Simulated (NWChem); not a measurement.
**C2H3Cl (SMILES C=CCl) at B3LYP/6-31G(d) (spherical functions)**

We compute energy and gradient of C2H3Cl. 

The calculation is run with NWChem 7.3.0.

3 further runs of the same task are left out: 3 set aside as unsound or not needed. Runs told in other sessions of the task aren't counted.

**The experiment to reproduce.**

From NIST CCCBDB, for the gas: dipole moment 1.45 D.

The runs below are set against these values where they give the same quantity.

## 1. Starting point

The species is C2H3Cl (6 atoms), meant as a singlet with charge 0. As SMILES, `C=CCl`. Geometry: relaxed at PBE0-D4/def2-TZVP.

Bond lengths: C1–C2 1.320 Å, C2–Cl3 1.721 Å, C1–H4 1.083 Å, C1–H5 1.083 Å, C2–H6 1.083 Å. Angles: C1–C2–Cl3 123.5°, C1–C2–H6 123.6°, Cl3–C2–H6 112.9°, C2–C1–H4 122.1°, C2–C1–H5 119.4°, H4–C1–H5 118.4°.

## 2. Energy and gradient at B3LYP/6-31G(d) (spherical functions)

test.nw reads:

```
start test
title "C2H3Cl"
memory total 2200 mb

geometry units angstrom noautosym nocenter noautoz
  C    -0.461860    0.202020   -0.539180
  C     0.378470   -0.011560    0.455830
  Cl    0.897380   -1.579540    0.939640
  H    -0.883050   -0.607730   -1.121290
  H    -0.744690    1.217510   -0.788270
  H     0.813760    0.779300    1.053260
end

basis spherical bse
  C library 6-31G*
  Cl library 6-31G*
  H library 6-31G*
end

dft
  xc b3lyp
  grid xfine
  convergence energy 1e-08
  iterations 100
  mulliken
  noprint "final vectors analysis"
end

task dft gradient
```

Command:

```sh
$ nwchem test.nw > test.out
```

Standard output:

```text
[...]
          Wavefunction type:  closed shell.
          No. of atoms     :     6
          No. of electrons :    32
[...]
          Charge           :     0
          Spin multiplicity:     1
[...]
          AO basis - number of functions:    52
[...]
              XC Information
              --------------
                         B3LYP Method XC Potential
                     Hartree-Fock (Exact) Exchange  0.200
                        Slater Exchange Functional  0.800 local
                    Becke 1988 Exchange Functional  0.720 non-local
              Lee-Yang-Parr Correlation Functional  0.810
                  VWN I RPA Correlation Functional  0.190 local
[...]
 d= 0,ls=0.0,diis     1   -538.1383984742 -6.27D+02  1.40D-02  3.46D-01     1.2
[...]
 d= 0,ls=0.0,diis     8   -538.1798551031 -4.40D-09  7.61D-06  1.44D-07     8.0
         Total DFT energy =     -538.179855103128
      One electron energy =     -916.630458699789
           Coulomb energy =      329.413835446352
    Exchange-Corr. energy =      -40.232095289667
 Nuclear repulsion energy =       89.268863439976
[...]
      Total Density - Mulliken Population Analysis
     ---------------------------------------------
    Atom       Charge   Shell Charges
 -----------   ------   -------------------------------------------------------
    1 C    6     6.29   2.00  0.69  2.07  0.56  0.94  0.03
    2 C    6     6.21   2.00  0.70  2.01  0.55  0.91  0.05
    3 Cl  17    17.02   2.00  2.00  5.97  1.41  3.61  0.52  1.47  0.03
    4 H    1     0.83   0.52  0.31
    5 H    1     0.84   0.53  0.31
    6 H    1     0.81   0.53  0.29
[...]
  wavefunction    = closed shell
                         DFT ENERGY GRADIENTS
    atom               coordinates                        gradient
                 x          y          z           x          y          z
   1 C      -0.872789   0.381762  -1.018902    0.005567  -0.001799   0.006559
   2 C       0.715205  -0.021845   0.861394   -0.002508  -0.008695  -0.003821
   3 Cl      1.695802  -2.984898   1.775662   -0.004545   0.012596  -0.004341
   4 H      -1.668723  -1.148443  -2.118931    0.001191   0.000763   0.001508
   5 H      -1.407260   2.300760  -1.489614    0.000942  -0.001548   0.000995
   6 H       1.537783   1.472663   1.990373   -0.000648  -0.001317  -0.000900
[...]
```

Wall time 11 s (1 thread of Intel Xeon 6975P-C (Granite Rapids), shared host); peak memory 0.13 GiB.

## 3. Results

At B3LYP/6-31G* (spherical functions):

| quantity | value |
| --- | --- |
| total energy | -538.17986 Eh |
| dipole moment | 1.51 D |
| largest force on an atom | 0.724 eV/Å |

In words: The largest force is 0.72 eV/Å: the shape isn't a stationary point for this species at this level. Experiment gives 1.45 D for the dipole moment (NIST CCCBDB), so the computed value is 0.06 D (4 %) too high.
